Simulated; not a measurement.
LaSe (rock salt, space group No. 225), plane-wave PAW PBE, all energies at zero smearing, with the estimated change up to a 700 eV cutoff added, with one set of potentials and settings (totals compare only within such a set). Cell of 2 atoms (1 La, 1 Se): -11723.380 eV.

```
element                reference phase  E (eV/atom)
-------  -----------------------------  -----------
La       P6_3/mmc, 4 atoms in the cell   -6250.3045
Se         P3_121, 3 atoms in the cell   -5469.0896
```

Formation energy per atom, worked out: (-11723.380 − 1×(-6250.3045) − 1×(-5469.0896))/2 = -1.993 eV/atom (-192 kJ per mol of atoms), at 0 K, without zero-point energy or fitted corrections.

Measured, for comparison: ΔH_f (eV/atom) -2.10 [room temperature; 298 K; as given in Amanda Wang, Ryan Kingsbury, Matthew McDermott et al., Scientific Reports (2021), doi:10.1038/s41598-021-94550-5] against -1.99. The calculation is for a static lattice.

Space group Fm-3m (rock salt). The first step of the workflow began from a Materials Project structure, measured or hypothetical; the Crystallography Open Database files this formula in space group No. 225, but the cells were not matched. Its standing as an ambient phase is unchecked. The PBE relaxation kept the symmetry of its start; whether a distortion lowers the energy is not shown. The references are the lowest solids computed at this level, not always the standard phases. Spin–orbit coupling is left out wherever it is not named.

Potentials: the earlier of the program's two PAW sets.
